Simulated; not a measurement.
**Na₂− (doublet): trial inputs and their diagnosis at distance Na1–Na2 = 3.798 Å**

3 inputs are run for Na₂− (doublet) as typed; the log has to tell whether the result can be used and what must change.

Program: an electronic-structure code, Gaussian basis. Level of theory: the settings change from run to run. These are calculated values, not measurements.

51 further runs of the same task are left out: 22 for a known fault of the program, 25 that didn't finish, 4 set aside as unsound or not needed. Runs told in other sessions of the task aren't counted.

### 1 The system

The geometry derives from a PBE0/def2-TZVPD stationary point (not a proven minimum). One bond is set to the value named and the two fragments are kept rigid.

2 atoms, charge -1, spin multiplicity 2.

Atoms are counted from 1 here; the program's logs count them from 0.

No contacts short enough for the rule that draws bonds.

As a file:

```xyz
2
charge -1, multiplicity 2
Na    0.0000    0.0000    0.0000
Na    0.0000    0.0000    3.7980
```

### 2 Attempt 1

Contents of in.yaml:

```yaml
crystal:
  periodic: [false, false, false]
  atoms:
    - {symbol: Na, position_ang: [0.000000, 0.000000, 0.000000]}
    - {symbol: Na, position_ang: [0.000000, 0.000000, 3.798000]}
basis:
  gaussian: {orbitals: def2-SVP}
total_charge: -1
magnetization: {spin_polarized: false, initial_magnetization: 1}
correlation: {active_space: {ras: {orbitals: [1, 1, 18], electrons: 0, max_holes: 2, max_particles: 2}, fixed_orbitals: true}}
```

Started as:

```console
dft run in.yaml --threads 1 --pin off --events-out ev --progress --plain --max-ram 2393MiB
```

Output:

```text
Functional definition: HF
  name "HF"
  cite "Fock, Z. Phys. 61, 126 (1930) doi:10.1007/BF01340294"
  parent pbe
  exchange = exact_x
  correlation = 0
270 factors; integrals over basis functions are off by at most 1.1e-3 eV
mean field evaluation 1: about -8805.1378 eV, gradient 8.6e-1 eV
mean field evaluation 2: about -8805.1692 eV, gradient 8.1e-1 eV
mean field evaluation 4: about -8805.1866 eV, gradient 2.0e-1 eV
mean field evaluation 8: about -8805.1879 eV, gradient 6.5e-5 eV
mean field evaluation 16: about -8805.2248 eV, gradient 9.7e-2 eV
mean field evaluation 32: about -8805.1879 eV, gradient 1.9e-6 eV
mean field -8805.22585993 eV, -323.5860819561 hartree, gradient 1.8e-6 eV, S^2 0.750000; 7 other end points of the search recorded, 0 dependent functions left out
reference -8805.22585993 eV, -323.5860819561 hartree; 12, 11 occupied and 18, 19 virtual orbitals, 270 factors
Error: 0 electrons in 20 orbitals form no window around the highest filled level of the reference
```

Run time: 0.21 s. Hardware: 1 thread of Arm Neoverse V1, shared host.

**Diagnosis.** The run stopped with an error. The electron count of the restricted space is wrong. To mend it, count the correlated electrons again.

### 3 Attempt 2

Contents of in.yaml:

```yaml
crystal:
  periodic: [false, false, false]
  atoms:
    - {symbol: Na, position_ang: [0.000000, 0.000000, 0.000000]}
    - {symbol: Na, position_ang: [0.000000, 0.000000, 3.798000]}
basis:
  gaussian: {orbitals: def2-mTZVP}
total_charge: -1
magnetization: {spin_polarized: false, initial_magnetization: 1}
correlation: {method: CCSDT(Q), electrons: outside_noble_gas}
scf: {lower_state_search: off}
```

Same command.

Output:

```text
Error: YAML parse error: error: line 10 column 23: unknown variant `CCSDT(Q)`, expected one of mp2, rpa, ccsd, ccsd_t, bccd, bccd_t, ccsdt, ccsdt_q, ccsdt_q_b, ccsdtq, fci, sc_nevpt2, fic_nevpt4_sd, fic_mrcisd_q, fic_mrcisd_q_relaxed
  --> <input>:10:23
   |
 8 | total_charge: -1
 9 | magnetization: {spin_polarized: false, initial_magnetization: 1}
10 | correlation: {method: CCSDT(Q), electrons: outside_noble_gas}
   |                       ^ unknown variant `CCSDT(Q)`, expected one of mp2, rpa, ccsd, ccsd_t, bccd, bccd_t, ccsdt, ccsdt_q, ccsdt_q_b, ccsdtq, fci, sc_nevpt2, fic_nevpt4_sd, fic_mrcisd_q, fic_mrcisd_q_relaxed
11 | scf: {lower_state_search: off}
   |
```

It took 0.03 s on 1 thread of Arm Neoverse V1, shared host.

What is wrong: The run was refused. The method's name isn't one that the program knows. Cure: name one from the list in the message.

### 4 Attempt 3

Contents of in.yaml:

```yaml
crystal:
  periodic: [false, false, false]
  atoms:
    - {symbol: Na, position_ang: [0.000000, 0.000000, 0.000000]}
    - {symbol: Na, position_ang: [0.000000, 0.000000, 3.798000]}
basis:
  gaussian: {orbitals: 6-31G}
total_charge: -1
magnetization: {spin_polarized: true, initial_magnetization: 1}
hamiltonian: {xc: {name: B3LYP}}
correlation: {method: ccsd, electrons: all, diis_vectors: 12}
scf: {lower_state_search: light}
nroots: 3
```

The command is unchanged.

Output:

```text
Error: YAML parse error: error: line 13 column 1: unknown field `nroots`, expected one of crystal, accuracy, basis, kpoints, hamiltonian, magnetization, projection, total_charge, correlation, batch, efield, external_charges, scf, relax, neb, saddle, md, ramp, phonons, dielectric, real_time, elastic, magnetic_configurations, gw, evaluate, workflow, output, checkpoint, execution
  --> <input>:13:1
   |
11 | correlation: {method: ccsd, electrons: all, diis_vectors: 12}
12 | scf: {lower_state_search: light}
13 | nroots: 3
   | ^ unknown field `nroots`, expected one of crystal, accuracy, basis, kpoints, hamiltonian, magnetization, projection, total_charge, correlation, batch, efield, external_charges, scf, relax, neb, saddle, md, ramp, phonons, dielectric, real_time, elastic, magnetic_configurations, gw, evaluate, workflow, output, checkpoint, execution
```

It took 0.03 s on 1 thread of Arm Neoverse V1, shared host.

**Diagnosis.** The run was refused. The input holds a key that the program doesn't read here. Cure: remove it or spell it as the reference does.

### 5 Summary

```tsv
attempt	level	ended	cause	time
1	CISD/def2-SVP	stopped by an error	the electron count of the restricted space is wrong	0.21 s
2	'CCSDT(Q)'/def2-mTZVP	refused	the method's name isn't one that the program knows	0.03 s
3	CCSD/6-31G	refused	the input holds a key that the program doesn't read here	0.03 s
```

1 stopped by an error, 2 refused.
